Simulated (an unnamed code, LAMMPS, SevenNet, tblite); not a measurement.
# How well does each level of theory give the cohesive energy of wurtzite GaN?

Reference value: 4.53 eV/atom (measured, temperature not stated, not corrected to a static lattice; as tabulated in Zoroddu et al. (2001), arXiv:cond-mat/0011434).

```json
[
 {"level (code)": "Stillinger–Weber GaN.sw (LAMMPS)", "value (eV/atom)": "4.34", "cell (Å³/atom)": "11.48"},
 {"level (code)": "GFN2-xTB (tblite)", "value (eV/atom)": "___", "cell (Å³/atom)": "10.93"},
 {"level (code)": "SevenNet-l3i5 (SevenNet)", "value (eV/atom)": "___", "cell (Å³/atom)": "11.73"},
 {"level (code)": "LDA (unnamed code)", "value (eV/atom)": "5.41", "cell (Å³/atom)": "11.05"},
 {"level (code)": "PBE (unnamed code)", "value (eV/atom)": "4.40", "cell (Å³/atom)": "11.76"},
 {"level (code)": "PBEsol (unnamed code)", "value (eV/atom)": "___", "cell (Å³/atom)": "11.37"},
 {"level (code)": "r²SCAN (unnamed code)", "value (eV/atom)": "4.47", "cell (Å³/atom)": "11.37"},
 {"level (code)": "HSE06 (unnamed code)", "value (eV/atom)": "4.34", "cell (Å³/atom)": "11.37"},
 {"level (code)": "PBE0 (unnamed code)", "value (eV/atom)": "4.33", "cell (Å³/atom)": "11.36"}
]
```

Q: Complete the blanks.

A: 
- GFN2-xTB (tblite), value (eV/atom): 7.00
- SevenNet-l3i5 (SevenNet), value (eV/atom): 4.51
- PBEsol (unnamed code), value (eV/atom): 4.84

Differences against the reference: Stillinger–Weber GaN.sw -0.19 eV/atom, GFN2-xTB +2.47 eV/atom, SevenNet-l3i5 -0.02 eV/atom, LDA +0.88 eV/atom, PBE -0.13 eV/atom, PBEsol +0.31 eV/atom, r²SCAN -0.06 eV/atom, HSE06 -0.19 eV/atom, PBE0 -0.20 eV/atom.

Leaving aside Stillinger–Weber GaN.sw, GFN2-xTB, SevenNet-l3i5, which can be fitted to such values or carry a doubt: The reference's temperature isn't stated, so close values are not ranked against it. Off by more than 0.25 eV/atom (a bound picked here): LDA (+0.88 eV/atom), PBEsol (+0.31 eV/atom).

The reference has no zero-point or thermal correction, while the calculations are for a static lattice, so the differences are not the levels' errors alone.  GFN2-xTB: the free atoms are run in the same model without spin. GFN2-xTB: the method was fitted mainly to molecules. GFN2-xTB: the run uses a supercell at the zone centre in place of a k mesh. SevenNet-l3i5: free atoms can lie outside what these potentials were trained on. Each level is taken at its own relaxed cell. Cutoffs and k meshes differ between the levels. The unnamed code's density-functional and Hartree–Fock values are scalar-relativistic unless marked +SOC, with PAW data made under PBE.

Empirical potentials (Stillinger–Weber GaN.sw) are fitted to chosen data, which need not cover the solid at hand: agreement can be built in, and what lay outside the fit can be far off. Machine-learned potentials (SevenNet-l3i5) are trained on DFT data, which may include these solids.

Differences are worked out from the printed values.
